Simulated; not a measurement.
With r²SCAN in a plane-wave PAW code, MoSe2 in the hexagonal phase (P6_3/mmc; Mo on 2c, Se on 4f) relaxes to a = 3.320 Å, c = 13.639 Å. Mo has 6 nearest neighbours from 2.53 Å (trigonal prismatic); Se has 3 nearest neighbours from 2.53 Å (trigonal pyramidal). Its formation energy from the elements is -0.75 eV/atom, with no fitted shifts.

The Kohn–Sham gap is 1.19 eV (indirect). The valence maximum lies at Γ and the conduction minimum on the K–Γ line, 45 % of the way from K (6 equivalent valleys).

Measured, for comparison: gap (eV) 1.09 [bulk 2H; room temperature; as given in Carlos M. O. Bastos, Rafael Besse, Juarez L. F. Da Silva et al., Physical Review Materials (2019), arXiv:1903.08112] against 1.19 (no spin–orbit coupling); a (Å) 3.289 [room temperature; 300 K; as given in arXiv:1605.07067] against 3.320; c (Å) 12.927 [room temperature; 300 K; as given in arXiv:1605.07067] against 13.639. The calculation is for a static lattice.

The r²SCAN relaxation kept the symmetry of its start. No spin polarisation was allowed. A crystal of weakly bound layers computed without a dispersion correction: the cell and the soft elastic constants depend strongly on that. The references are the lowest solids computed at this level, not always the standard phases. Spin–orbit coupling is left out wherever it is not named.

Potentials: the earlier of the program's two PAW sets. The files were generated under PBE; for other functionals the program regenerates the frozen cores, and for LDA and PBEsol the local potential too.
